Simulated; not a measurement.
**SiN+ (triplet): one geometry, many settings at distance Si1–N2 = 2.177 Å**

Aim: run SiN+ (triplet) at one geometry under a spread of methods and options, and see what each costs and gives.

The runs use an electronic-structure code, Gaussian basis; the settings change from run to run.

19 further runs of the same task are left out: 4 for a known fault of the program, 13 that didn't finish, 2 set aside as unsound or not needed. Runs told in other sessions of the task aren't counted.

**1. The geometry**

The geometry derives from a PBE0/def2-TZVP stationary point (not a proven minimum). One bond is set to the value named and the two fragments are kept rigid.

2 atoms, charge 1, spin multiplicity 3.

Atoms are counted from 1 here; the program's logs count them from 0.

No contacts short enough for the rule that draws bonds.

As a file:

```xyz
2

Si    0.00000    0.00000    0.00000
N     0.00000    0.00000    2.17700
```

**2. MRCISD+Q(6,4)/def2-SVP**

The input, in.yaml:

```yaml
crystal:
  periodic: [false, false, false]
  atoms:
    - {symbol: Si, position_ang: [0.000000, 0.000000, 0.000000]}
    - {symbol: N, position_ang: [0.000000, 0.000000, 2.177000]}
basis:
  gaussian: {orbitals: def2-SVP}
total_charge: 1
magnetization: {spin_polarized: false, initial_magnetization: 2}
correlation: {method: fic_mrcisd_q, electrons: outside_noble_gas, active_space: {window: {electrons: 6, orbitals: 4}, states: [{multiplicity: 3, weights: [1, 1, 1, 1]}], root: 0}}
scf: {lower_state_search: off}
```

Run with:

```sh
dft run in.yaml --threads 1 --pin off --events-out ev --progress --plain --max-ram 2393MiB
```

The log of the run, shortened:

```text
Functional definition: HF
  name "HF"
  cite "Fock, Z. Phys. 61, 126 (1930) doi:10.1007/BF01340294"
  parent pbe
[...]
497 factors; integrals over basis functions are off by at most 2.5e-7 eV
[...]
mean field -9326.04899593 eV, -342.7259791774 hartree, gradient 2.2e-6 eV, S^2 2.000000; 0 other end points of the search recorded, 0 dependent functions left out
reference -9326.04899593 eV, -342.7259791774 hartree; 11, 9 occupied and 21, 23 virtual orbitals, 497 factors
state -9327.02452684 eV, -342.7618292772 hartree
state -9325.83028698 eV, -342.7179417718 hartree
state -9325.59127701 eV, -342.7091583174 hartree
state -9317.22638618 eV, -342.4017542493 hartree
contracted CI cycle   1: correlation 0.00000000 eV, 0.0000000000 hartree, residual 1.88e1 eV
contracted CI cycle   2: correlation -4.89455173 eV, -0.1798714585 hartree, residual 4.79e0 eV
contracted CI cycle   3: correlation -5.39144730 eV, -0.1981320338 hartree, residual 1.85e0 eV
contracted CI cycle   4: correlation -5.46744888 eV, -0.2009250403 hartree, residual 6.33e-1 eV
contracted CI cycle   5: correlation -5.47627388 eV, -0.2012493532 hartree, residual 2.49e-1 eV
contracted CI cycle   6: correlation -5.47757360 eV, -0.2012971170 hartree, residual 1.04e-1 eV
contracted CI cycle   7: correlation -5.47784592 eV, -0.2013071247 hartree, residual 4.69e-2 eV
contracted CI cycle   8: correlation -5.47790600 eV, -0.2013093323 hartree, residual 2.24e-2 eV
[...]
contracted CI cycle  11: correlation -8.46473050 eV, -0.3110731083 hartree, residual 1.37e-1 eV
contracted CI cycle  12: correlation -8.46545644 eV, -0.3110997861 hartree, residual 9.04e-2 eV
contracted CI cycle  13: correlation -8.46573961 eV, -0.3111101926 hartree, residual 5.07e-2 eV
contracted CI cycle  14: correlation -8.46582297 eV, -0.3111132559 hartree, residual 2.61e-2 eV
contracted CI cycle  15: correlation -8.46584686 eV, -0.3111141339 hartree, residual 1.37e-2 eV
contracted CI cycle  16: correlation -8.46585386 eV, -0.3111143910 hartree, residual 7.70e-3 eV
contracted CI cycle  17: correlation -8.46585592 eV, -0.3111144666 hartree, residual 4.24e-3 eV
contracted CI cycle  18: correlation -8.46585654 eV, -0.3111144894 hartree, residual 2.62e-3 eV
contracted CI cycle  19: correlation -8.46585677 eV, -0.3111144981 hartree, residual 1.50e-3 eV
contracted CI cycle  20: correlation -8.46585685 eV, -0.3111145009 hartree, residual 7.85e-4 eV
contracted CI cycle  21: correlation -8.46585687 eV, -0.3111145016 hartree, residual 3.85e-4 eV
contracted CI cycle  22: correlation -8.46585688 eV, -0.3111145018 hartree, residual 2.12e-4 eV
contracted CI cycle  23: correlation -8.46585688 eV, -0.3111145019 hartree, residual 1.14e-4 eV
contracted CI cycle  24: correlation -8.46585688 eV, -0.3111145019 hartree, residual 5.70e-5 eV
contracted CI cycle  25: correlation -8.46585688 eV, -0.3111145019 hartree, residual 2.86e-5 eV
state -9317.22638618 eV, -342.4017542493 hartree; corrected -9332.69740162 eV, -342.9703035802 hartree
Total energy: -9333.20281169 eV, -342.9888770576 hartree
Checks for a lower state left out: stability, starts, cluster_reference, orbital_swaps, neighbouring_geometries, increment
```

It took 1 s on 1 thread of Arm Neoverse V1, shared host.

From the report: 2 determinants; active occupations (of the averaged states) 1.75, 1.50, 1.50, 1.25.

**3. BCCD on ROHF/6-31++G****

The input, in.yaml:

```yaml
crystal:
  periodic: [false, false, false]
  atoms:
    - {symbol: Si, position_ang: [0.000000, 0.000000, 0.000000]}
    - {symbol: N, position_ang: [0.000000, 0.000000, 2.177000]}
basis:
  gaussian: {orbitals: "6-31++G**"}
total_charge: 1
magnetization: {spin_polarized: false, initial_magnetization: 2}
correlation: {method: bccd, electrons: all}
accuracy: high
```

The command is unchanged.

The log of the run, shortened:

```text
Functional definition: HF
  name "HF"
  cite "Fock, Z. Phys. 61, 126 (1930) doi:10.1007/BF01340294"
  parent pbe
[...]
691 factors; integrals over basis functions are off by at most 3.7e-9 eV
[...]
mean field -9331.28713673 eV, -342.9184773013 hartree, gradient 1.6e-8 eV, S^2 2.000000; 9 other end points of the search recorded, 0 dependent functions left out
[...]
determinant -9331.28713673 eV, -342.9184773013 hartree, with singles and doubles -9337.12697274 eV, -343.1330873161 hartree
determinant -9329.54231701 eV, -342.8543563591 hartree, with singles and doubles -9336.18159614 eV, -343.0983453668 hartree
determinant -9328.31759732 eV, -342.8093487408 hartree, with singles and doubles -9333.50571517 eV, -343.0000085549 hartree
determinant -9320.31332372 eV, -342.5151971116 hartree, with singles and doubles -9326.87988327 eV, -342.7565137238 hartree
unrestricted determinant -9331.91821566 eV, -342.9416690242 hartree, S^2 2.9695
reference -9331.28713673 eV, -342.9184773013 hartree; 11, 9 occupied and 31, 33 virtual orbitals, 691 factors
second order -4.69565961 eV of doubles, -0.10944611 eV of singles
cycle   1  -5.81568231 eV  change    2.4e-2 eV  update   1.9e-2
[...]
cycle  26  -5.81411900 eV  change   8.6e-10 eV  update   1.6e-9
WARN: the results are in doubt because among natural orbitals full CI differs from the method by -0.093 eV
Total energy: -9337.10125573 eV, -343.1321422335 hartree
In doubt: among natural orbitals full CI differs from the method by -0.093 eV
```

Wall time 13 s (1 thread of Arm Neoverse V1, shared host).

From the report: correlation -5.8141 eV; largest double amplitude 0.11. The program marks this result as in doubt; its last lines say why.

**4. CCSDT on UHF/6-31G**

The input, in.yaml:

```yaml
crystal:
  periodic: [false, false, false]
  atoms:
    - {symbol: Si, position_ang: [0.000000, 0.000000, 0.000000]}
    - {symbol: N, position_ang: [0.000000, 0.000000, 2.177000]}
basis:
  gaussian: {orbitals: 6-31G}
total_charge: 1
magnetization: {spin_polarized: true, initial_magnetization: 2}
correlation: {method: ccsdt, electrons: outside_noble_gas}
scf: {lower_state_search: full}
output: {forces: true}
```

The command is unchanged.

The log of the run, shortened:

```text
Functional definition: HF
  name "HF"
  cite "Fock, Z. Phys. 61, 126 (1930) doi:10.1007/BF01340294"
  parent pbe
[...]
455 factors; integrals over basis functions are off by at most 5.0e-8 eV
[...]
mean field -9331.57962414 eV, -342.9292260154 hartree, gradient 4.2e-6 eV, S^2 2.955182; 24 other end points of the search recorded, 0 dependent functions left out
determinant -9331.57962414 eV, -342.9292260154 hartree, with singles and doubles -9333.75416049 eV, -343.0091387522 hartree
determinant -9331.23021964 eV, -342.9163856369 hartree, with singles and doubles -9334.18117030 eV, -343.0248310731 hartree
determinant -9329.80490685 eV, -342.8640063579 hartree, with singles and doubles -9333.09558746 eV, -342.9849366399 hartree
determinant -9329.45744763 eV, -342.8512374671 hartree, with singles and doubles -9332.05017216 eV, -342.9465183363 hartree
[...]
determinant -9331.57962414 eV, -342.9292260154 hartree, with singles and doubles -9333.81977262 eV, -343.0115499534 hartree
determinant -9331.23021964 eV, -342.9163856369 hartree, with singles and doubles -9334.19875899 eV, -343.0254774458 hartree
[...]
6 core orbitals not correlated: weight in the atoms' cores, before any rotation towards them, 1.000 or more for the frozen orbitals, at most 0.000 for the correlated occupied ones
reference -9331.23021964 eV, -342.9163856369 hartree; 5, 3 occupied and 11, 13 virtual orbitals, 455 factors
second order -1.84472258 eV of doubles, -0.00000000 eV of singles
cycle   1  -2.27212586 eV  change   -4.3e-1 eV  update   9.1e-2
[...]
cycle  24  -3.07263746 eV  change    6.2e-7 eV  update   6.8e-7
[...]
Total energy: -9334.30285711 eV, -343.0293029810 hartree
Atom 0 at     0.000000     0.000000     0.000000 Å, force     0.000000    -0.000000     1.193171 eV/Å
Atom 1 at     0.000000     0.000000     2.177000 Å, force     0.000000     0.000000    -1.193171 eV/Å
Dipole moment:     0.000000     0.000000    -0.755270 e Å
```

It took 5.5 s on 1 thread of Arm Neoverse V1, shared host.

From the report: ⟨S²⟩ of the determinant 2.426 (pure triplet: 2.00); correlation -3.0726 eV; T1 0.083; largest double amplitude 0.15.

**5. BCCD(T) on ROHF/6-31G***

The input, in.yaml:

```yaml
crystal:
  periodic: [false, false, false]
  atoms:
    - {symbol: Si, position_ang: [0.000000, 0.000000, 0.000000]}
    - {symbol: N, position_ang: [0.000000, 0.000000, 2.177000]}
basis:
  gaussian: {orbitals: "6-31G*", point_charges: [{charge: 1.00, position_ang: [3.267, 0.311, 0.843]}]}
total_charge: 1
magnetization: {spin_polarized: false, initial_magnetization: 2}
correlation: {method: bccd_t, electrons: all}
output: {forces: true}
```

Same command.

The log of the run, shortened:

```text
Functional definition: HF
  name "HF"
  cite "Fock, Z. Phys. 61, 126 (1930) doi:10.1007/BF01340294"
  parent pbe
[...]
300 factors; integrals over basis functions are off by at most 7.6e-4 eV
[...]
mean field -9326.95870805 eV, -342.7594104813 hartree, gradient 3.4e-6 eV, S^2 2.000000; 13 other end points of the search recorded, 0 dependent functions left out
[...]
determinant -9326.95870805 eV, -342.7594104813 hartree, with singles and doubles -9332.74518609 eV, -342.9720596270 hartree
determinant -9325.51565590 eV, -342.7063792928 hartree, with singles and doubles -9332.28624790 eV, -342.9551939593 hartree
determinant -9325.20760462 eV, -342.6950586169 hartree, with singles and doubles -9331.83677938 eV, -342.9386762959 hartree
determinant -9324.51997103 eV, -342.6697885489 hartree, with singles and doubles -9329.60197922 eV, -342.8565489049 hartree
[...]
determinant -9324.83429177 eV, -342.6813396230 hartree, with singles and doubles -9332.23415398 eV, -342.9532795432 hartree
determinant -9324.83429177 eV, -342.6813396230 hartree, with singles and doubles -9332.41404946 eV, -342.9598905801 hartree
unrestricted determinant -9328.10389056 eV, -342.8014951622 hartree, S^2 2.9618
reference -9326.95870805 eV, -342.7594104813 hartree; 11, 9 occupied and 23, 25 virtual orbitals, 300 factors
second order -4.63601122 eV of doubles, -0.10661564 eV of singles
cycle   1  -5.75654665 eV  change    3.2e-2 eV  update   2.2e-2
[...]
cycle  25  -5.75657733 eV  change    2.4e-7 eV  update   3.5e-7
perturbative correction -0.22993211 eV, -0.0084498491 hartree
[...]
Total energy: -9332.94521749 eV, -342.9794106454 hartree
Atom 0 at     0.000000     0.000000     0.000000 Å, force    -1.165555    -0.110954     2.306120 eV/Å
Atom 1 at     0.000000     0.000000     2.177000 Å, force     0.015769     0.001501    -2.613312 eV/Å
Dipole moment:    -0.238830    -0.022735    -0.744775 e Å
```

Run time: 15 s. Hardware: 1 thread of Arm Neoverse V1, shared host.

From the report: correlation -5.9865 eV; largest double amplitude 0.12.

**6. CCSDT on UHF/def2-SVPD**

The input, in.yaml:

```yaml
crystal:
  periodic: [false, false, false]
  atoms:
    - {symbol: Si, position_ang: [0.000000, 0.000000, 0.000000]}
    - {symbol: N, position_ang: [0.000000, 0.000000, 2.177000]}
basis:
  gaussian: {orbitals: def2-SVPD}
total_charge: 1
magnetization: {spin_polarized: true, initial_magnetization: 2}
correlation: {method: ccsdt, electrons: outside_noble_gas, diis_vectors: 1}
```

Launched as before.

The log of the run, shortened:

```text
Functional definition: HF
  name "HF"
  cite "Fock, Z. Phys. 61, 126 (1930) doi:10.1007/BF01340294"
  parent pbe
[...]
683 factors; integrals over basis functions are off by at most 1.7e-7 eV
[...]
mean field -9328.53383067 eV, -342.8172951699 hartree, gradient 1.8e-6 eV, S^2 2.970058; 17 other end points of the search recorded, 0 dependent functions left out
determinant -9328.53383067 eV, -342.8172951699 hartree, with singles and doubles -9332.86496099 eV, -342.9764612735 hartree
determinant -9328.36303654 eV, -342.8110186013 hartree, with singles and doubles -9333.54282885 eV, -343.0013724576 hartree
determinant -9327.02103980 eV, -342.7617011307 hartree, with singles and doubles -9332.10248121 eV, -342.9484406582 hartree
determinant -9326.71922032 eV, -342.7506094693 hartree, with singles and doubles -9331.16001575 eV, -342.9138056912 hartree
determinant -9326.67377457 eV, -342.7489393687 hartree, with singles and doubles -9331.26287902 eV, -342.9175858467 hartree
determinant -9325.11841463 eV, -342.6917809453 hartree, with singles and doubles -9329.87761884 eV, -342.8666784741 hartree
determinant -9328.53383067 eV, -342.8172951699 hartree, with singles and doubles -9332.92901137 eV, -342.9788150815 hartree
determinant -9328.36303654 eV, -342.8110186013 hartree, with singles and doubles -9333.55888289 eV, -343.0019624329 hartree
[...]
6 core orbitals not correlated: weight in the atoms' cores, before any rotation towards them, 1.000 or more for the frozen orbitals, at most 0.000 for the correlated occupied ones
reference -9328.36303654 eV, -342.8110186013 hartree; 5, 3 occupied and 33, 35 virtual orbitals, 683 factors
second order -3.92135462 eV of doubles, -0.00000000 eV of singles
cycle   1  -4.58578315 eV  change   -6.6e-1 eV  update   9.8e-2
[...]
cycle  93  -5.46436799 eV  change   -1.2e-7 eV  update   1.7e-7
Total energy: -9333.82740453 eV, -343.0118304212 hartree
```

Wall time 34 s (1 thread of Arm Neoverse V1, shared host).

From the report: ⟨S²⟩ of the determinant 2.317 (pure triplet: 2.00); correlation -5.4644 eV; T1 0.072; largest double amplitude 0.13.

**7. The runs in one table**

Where basis and cores are those of an earlier FCI/6-31G run (-9334.3115 eV), and the records show the same count of frozen orbitals and kind of state, the miss against it is given; a blank cell means that this couldn't be shown. † marks a result that the program doubts.

| level | correlated | functions | energy (eV) | from FCI (meV) | time |
| --- | --- | --- | --- | --- | --- |
| MRCISD+Q(6,4)/def2-SVP (lowest root of an average) | outside noble gas | 32 | -9333.2028 |  | 1 s |
| BCCD on ROHF/6-31++G** † | all | 42 | -9337.1013 |  | 13 s |
| CCSDT on UHF/6-31G | outside noble gas | 22 | -9334.3029 | 8.7 | 5.5 s |
| BCCD(T) on ROHF/6-31G* (beside a point charge) | all | 34 | -9332.9452 |  | 15 s |
| CCSDT on UHF/def2-SVPD | outside noble gas | 44 | -9333.8274 |  | 34 s |

**8. Summary of results**

| quantity | value |
| --- | --- |
| runs | 5 |
| quickest | MRCISD+Q(6,4)/def2-SVP (lowest root of an average), 1 s |
| slowest | CCSDT on UHF/def2-SVPD, 34 s |

**Reading.** Total energies in different bases, with other cores or another treatment of relativity can't be set against each other. CCSDT on UHF/def2-SVPD took 33 times as long as MRCISD+Q(6,4)/def2-SVP (lowest root of an average); the jobs differ in more than the method.
